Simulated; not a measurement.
ZnGa2Se4 (I-4, No. 82; cell taken from a computed entry)

Calculation: PBEsol (plane waves, PAW).

Run with plane-wave cutoff 520 eV, 10×10×10 k mesh, Fermi–Dirac smearing 0.01 eV, scalar-relativistic PAW data made under PBE.

Cell (relaxed with PBEsol):

```
CELL_PARAMETERS angstrom
     -2.75346     2.75346     5.42866
      2.75346    -2.75346     5.42866
      2.75346     2.75346    -5.42866
ATOMIC_POSITIONS crystal
  Zn 0.50000 0.50000 0.00000
  Ga 0.25000 0.75000 0.50000
  Ga 0.00000 0.00000 0.00000
  Se 0.63424 0.12943 0.03249
  Se 0.87057 0.90306 0.50481
  Se 0.09694 0.60176 0.96751
  Se 0.39824 0.36576 0.49519
```

| Quantity | Value |
|---|---|
| band gap | 1.45 eV (direct) |

Measured, for comparison: band gap 2.2 eV (temperature not stated, the source names no phase, not corrected to a static lattice; as tabulated in Kim et al. (2020), doi:10.1038/s41597-020-00723-8).

Note: this cell isn't known to be the ambient phase, and symmetry holds it in the calculation.

Spin–orbit coupling is not included.

Static lattice: no zero-point or thermal effects.
